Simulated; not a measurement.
# CH₄ (triplet): wave-function methods side by side at distance H1–H2 along a hydrogen transfer = 0.893 Å, cc-pVDZ, part 2 of 2

Gaussian basis; cc-pVDZ, core rule «outside noble gas», up to 1 orbitals frozen.

## Step 9: CASSCF and MRCISD+Q, 4 electrons in 4 orbitals

The input, in.yaml:

```yaml
crystal:
  periodic: [false, false, false]
  atoms:
    - {symbol: H, position_ang: [-2.165513, 0.000000, 0.000000]}
    - {symbol: H, position_ang: [-1.272513, 0.000000, 0.000000]}
    - {symbol: C, position_ang: [0.187487, 0.000000, 0.000000]}
    - {symbol: H, position_ang: [0.601955, 0.000000, 0.996161]}
    - {symbol: H, position_ang: [0.601955, 0.000000, -0.996161]}
basis:
  gaussian: {orbitals: cc-pVDZ}
magnetization: {spin_polarized: false, initial_magnetization: 2}
correlation: {method: fic_mrcisd_q, electrons: outside_noble_gas, active_space: {window: {electrons: 4, orbitals: 4}}}
```

Run with:

```bash
> dft run in.yaml --threads 1 --pin off --events-out ev --progress --plain --max-ram 2746MiB --backend cpu
```

Standard output, shortened:

```text
Functional definition: HF
  name "HF"
  cite "Fock, Z. Phys. 61, 126 (1930) doi:10.1007/BF01340294"
  parent pbe
[...]
303 factors; integrals over basis functions are off by at most 1.4e-3 eV
[...]
mean field -1088.83962049 eV, -40.0141180111 hartree, gradient 3.9e-6 eV, S^2 2.000000; 0 other end points of the search recorded, 0 dependent functions left out
reference -1088.83962049 eV, -40.0141180111 hartree; 6, 4 occupied and 28, 30 virtual orbitals, 303 factors
state -1089.58337476 eV, -40.0414504764 hartree
contracted CI cycle   1: correlation 0.00000000 eV, 0.0000000000 hartree, residual 1.69e1 eV
contracted CI cycle   2: correlation -3.69939653 eV, -0.1359503149 hartree, residual 2.58e0 eV
contracted CI cycle   3: correlation -3.79783051 eV, -0.1395676969 hartree, residual 5.98e-1 eV
contracted CI cycle   4: correlation -3.80349522 eV, -0.1397758714 hartree, residual 1.41e-1 eV
contracted CI cycle   5: correlation -3.80382703 eV, -0.1397880652 hartree, residual 4.56e-2 eV
contracted CI cycle   6: correlation -3.80386168 eV, -0.1397893382 hartree, residual 1.63e-2 eV
contracted CI cycle   7: correlation -3.80386640 eV, -0.1397895118 hartree, residual 5.19e-3 eV
contracted CI cycle   8: correlation -3.80386685 eV, -0.1397895283 hartree, residual 1.67e-3 eV
contracted CI cycle   9: correlation -3.80386689 eV, -0.1397895298 hartree, residual 5.04e-4 eV
state -1089.58337476 eV, -40.0414504764 hartree; corrected -1093.61333006 eV, -40.1895486019 hartree
Total energy: -1093.61333006 eV, -40.1895486019 hartree
```

Run time: 0.48 s. Hardware: 1 thread of AMD EPYC 7R13, shared host.

From the report: 18 determinants; active occupations 1.96, 1.00, 1.00, 0.03.

## Step 10: CASSCF and NEVPT2, 4 electrons in 4 orbitals

in.yaml: that of step 9 with these lines changed.

```diff
@@ -11,2 +11,2 @@
 magnetization: {spin_polarized: false, initial_magnetization: 2}
-correlation: {method: fic_mrcisd_q, electrons: outside_noble_gas, active_space: {window: {electrons: 4, orbitals: 4}}}
+correlation: {method: sc_nevpt2, electrons: outside_noble_gas, active_space: {window: {electrons: 4, orbitals: 4}}}
```

Same command.

Standard output:

```text
Functional definition: HF
  name "HF"
  cite "Fock, Z. Phys. 61, 126 (1930) doi:10.1007/BF01340294"
  parent pbe
  exchange = exact_x
  correlation = 0
303 factors; integrals over basis functions are off by at most 1.4e-3 eV
mean field evaluation 1: about -1088.1640 eV, gradient 1.1e1 eV
mean field evaluation 2: about -1088.1638 eV, gradient 1.1e1 eV
mean field evaluation 4: about -1088.8119 eV, gradient 1.4e0 eV
mean field evaluation 8: about -1088.8396 eV, gradient 4.8e-3 eV
mean field -1088.83962049 eV, -40.0141180111 hartree, gradient 3.9e-6 eV, S^2 2.000000; 0 other end points of the search recorded, 0 dependent functions left out
reference -1088.83962049 eV, -40.0141180111 hartree; 6, 4 occupied and 28, 30 virtual orbitals, 303 factors
state -1089.58337476 eV, -40.0414504764 hartree
state -1089.58337476 eV, -40.0414504764 hartree; corrected -1092.83418500 eV, -40.1609155490 hartree
Total energy: -1092.83418500 eV, -40.1609155490 hartree
```

Run time: 0.22 s. Hardware: 1 thread of AMD EPYC 7R13, shared host.

From the report: 18 determinants; active occupations 1.96, 1.00, 1.00, 0.03.

## Step 11: CASSCF and MRCISD+Q, 8 electrons in 8 orbitals

in.yaml: that of step 10 with these lines changed.

```diff
@@ -11,2 +11,2 @@
 magnetization: {spin_polarized: false, initial_magnetization: 2}
-correlation: {method: sc_nevpt2, electrons: outside_noble_gas, active_space: {window: {electrons: 4, orbitals: 4}}}
+correlation: {method: fic_mrcisd_q, electrons: outside_noble_gas, active_space: {window: {electrons: 8, orbitals: 8}, shells: [{species: C, l: s, shell: 2}, {species: C, l: p, shell: 2}, {species: H, l: s, shell: 1}]}}
```

Same command.

Standard output, shortened:

```text
Functional definition: HF
  name "HF"
  cite "Fock, Z. Phys. 61, 126 (1930) doi:10.1007/BF01340294"
  parent pbe
[...]
589 factors; integrals over basis functions are off by at most 2.2e-7 eV
[...]
mean field -1088.83962937 eV, -40.0141183372 hartree, gradient 3.9e-6 eV, S^2 2.000000; 0 other end points of the search recorded, 0 dependent functions left out
reference -1088.83962937 eV, -40.0141183372 hartree; 6, 4 occupied and 28, 30 virtual orbitals, 589 factors
state -1090.73189594 eV, -40.0836578512 hartree
contracted CI cycle   1: correlation 0.00000000 eV, 0.0000000000 hartree, residual 1.46e1 eV
contracted CI cycle   2: correlation -2.66441734 eV, -0.0979155312 hartree, residual 2.83e0 eV
contracted CI cycle   3: correlation -2.76161980 eV, -0.1014876557 hartree, residual 5.30e-1 eV
contracted CI cycle   4: correlation -2.76533076 eV, -0.1016240310 hartree, residual 1.25e-1 eV
contracted CI cycle   5: correlation -2.76552808 eV, -0.1016312824 hartree, residual 2.95e-2 eV
contracted CI cycle   6: correlation -2.76553850 eV, -0.1016316654 hartree, residual 6.36e-3 eV
contracted CI cycle   7: correlation -2.76553897 eV, -0.1016316826 hartree, residual 1.26e-3 eV
state -1090.73189594 eV, -40.0836578512 hartree; corrected -1093.61101045 eV, -40.1894633580 hartree
Total energy: -1093.61101045 eV, -40.1894633580 hartree
Checks for a lower state left out: starts, orbital_swaps
```

Wall time 2.6 s (1 thread of AMD EPYC 7R13, shared host); peak memory 0.26 GiB.

From the report: 1,250 determinants; active occupations 1.98, 1.98, 1.96, 1.00, 1.00, 0.04, 0.02, 0.02.

## Step 12: CASSCF and NEVPT2, 8 electrons in 8 orbitals

in.yaml: that of step 11 with these lines changed.

```diff
@@ -11,2 +11,2 @@
 magnetization: {spin_polarized: false, initial_magnetization: 2}
-correlation: {method: fic_mrcisd_q, electrons: outside_noble_gas, active_space: {window: {electrons: 8, orbitals: 8}, shells: [{species: C, l: s, shell: 2}, {species: C, l: p, shell: 2}, {species: H, l: s, shell: 1}]}}
+correlation: {method: sc_nevpt2, electrons: outside_noble_gas, active_space: {window: {electrons: 8, orbitals: 8}, shells: [{species: C, l: s, shell: 2}, {species: C, l: p, shell: 2}, {species: H, l: s, shell: 1}]}}
```

Same command.

Standard output:

```text
Functional definition: HF
  name "HF"
  cite "Fock, Z. Phys. 61, 126 (1930) doi:10.1007/BF01340294"
  parent pbe
  exchange = exact_x
  correlation = 0
589 factors; integrals over basis functions are off by at most 2.2e-7 eV
mean field evaluation 1: about -1088.1640 eV, gradient 1.1e1 eV
mean field evaluation 2: about -1088.1638 eV, gradient 1.1e1 eV
mean field evaluation 4: about -1088.8119 eV, gradient 1.4e0 eV
mean field evaluation 8: about -1088.8396 eV, gradient 4.8e-3 eV
mean field -1088.83962937 eV, -40.0141183372 hartree, gradient 3.9e-6 eV, S^2 2.000000; 0 other end points of the search recorded, 0 dependent functions left out
reference -1088.83962937 eV, -40.0141183372 hartree; 6, 4 occupied and 28, 30 virtual orbitals, 589 factors
state -1090.73189594 eV, -40.0836578512 hartree
state -1090.73189594 eV, -40.0836578512 hartree; corrected -1092.94134758 eV, -40.1648537015 hartree
Total energy: -1092.94134758 eV, -40.1648537015 hartree
Checks for a lower state left out: starts, orbital_swaps
```

It took 1.7 s on 1 thread of AMD EPYC 7R13, shared host.

From the report: 1,250 determinants; active occupations 1.98, 1.98, 1.96, 1.00, 1.00, 0.04, 0.02, 0.02.

## Step 13: How many determinants matter

Natural occupations of the CASSCF valence state about the gap (report; correlated orbitals 1 to 8): 1.980, 1.977, 1.965, 1.000, 1.000, 0.036, 0.025, 0.018. The count of effectively unpaired electrons, Σ n²(2 − n)², is 2.02; a single determinant of this spin has 2.

## Step 14: Misses and costs

The yardstick is UCCSDT(Q), where the cluster series has nearly closed. Rows without a time come out of other runs: HF, MP2 and CCSD of CCSD(T), CCSDT of CCSDT(Q), CASSCF and MRCISD of the multireference runs. The times of RCCSD(T), UCCSD(T) include forces.

Differences are taken before rounding.

| method | energy from the lowest RHF (kcal/mol) | from UCCSDT(Q) (kcal/mol) | time |
| --- | --- | --- | --- |
| RHF | 0.00 | +110.35 |  |
| UHF | -8.47 | +101.88 |  |
| RMP2 | -89.33 | +21.02 |  |
| UMP2 | -89.66 | +20.69 |  |
| CISD | -103.05 | +7.30 | 0.82 s |
| RCCSD | -107.99 | +2.36 |  |
| UCCSD | -108.11 | +2.24 |  |
| RCCSD(T) | -109.91 | +0.44 | 1.2 s |
| UCCSD(T) | -109.91 | +0.44 | 1.1 s |
| BCCD(T) | -109.90 | +0.45 | 0.82 s |
| RCCSDT | -110.25 | +0.10 |  |
| UCCSDT | -110.27 | +0.08 |  |
| RCCSDT(Q) | -110.33 | +0.02 | 5 s |
| UCCSDT(Q) | -110.35 | 0 | 4.4 s |
| CASSCF pair | -17.15 | +93.20 |  |
| NEVPT2 pair | -92.12 | +18.23 | 0.22 s |
| MRCISD pair | -104.87 | +5.48 |  |
| MRCISD+Q pair | -110.08 | +0.26 | 0.48 s |
| CASSCF valence | -43.64 | +66.71 |  |
| NEVPT2 valence | -94.59 | +15.76 | 1.7 s |
| MRCISD valence | -107.41 | +2.94 |  |
| MRCISD+Q valence | -110.03 | +0.32 | 2.6 s |

Among the levels timed on like hardware and quicker than the yardstick, those that no quicker one beats, quickest first: NEVPT2 pair (0.22 s, +18.23 kcal/mol); MRCISD+Q pair (0.48 s, +0.26 kcal/mol).

## Step 15: Results

What follows sums up all 2 parts.

```
                         quantity                                                                                    value
   UCCSDT(Q) below the RHF energy                                                                               -4.7851 eV
              RMP2 from UCCSDT(Q)                                                                          +21.02 kcal/mol
              UMP2 from UCCSDT(Q)                                                                          +20.69 kcal/mol
             RCCSD from UCCSDT(Q)                                                                           +2.36 kcal/mol
          RCCSD(T) from UCCSDT(Q)                                                                           +0.44 kcal/mol
          UCCSD(T) from UCCSDT(Q)                                                                           +0.44 kcal/mol
         RCCSDT(Q) from UCCSDT(Q)                                                                           +0.02 kcal/mol
       NEVPT2 pair from UCCSDT(Q)                                                                          +18.23 kcal/mol
     MRCISD+Q pair from UCCSDT(Q)                                                                           +0.26 kcal/mol
    NEVPT2 valence from UCCSDT(Q)                                                                          +15.76 kcal/mol
levels within 1 kcal/mol (43 meV)  RCCSD(T), UCCSD(T), BCCD(T), RCCSDT, UCCSDT, RCCSDT(Q), MRCISD+Q pair, MRCISD+Q valence
                    T1 diagnostic                                                                                    0.033
   effectively unpaired electrons                                                                                     2.02
```

What this shows: RCCSD(T) misses by +0.44 kcal/mol, 0.4 % of the correlation energy. One determinant dominates. Of the multireference levels listed MRCISD+Q pair comes nearest in total energy (+0.26 kcal/mol), which doesn't show that its space is the better one. These misses are within one basis, not against nature; the frozen cores of restricted and unrestricted runs differ, which can shift their rows.

MRCISD+Q pair reaches 0.26 kcal/mol from the reference in 0.48 s, where UCCSDT(Q) took 4.4 s; the quickest level in the cost chart, NEVPT2 pair, takes 0.22 s and misses by 18.23 kcal/mol.
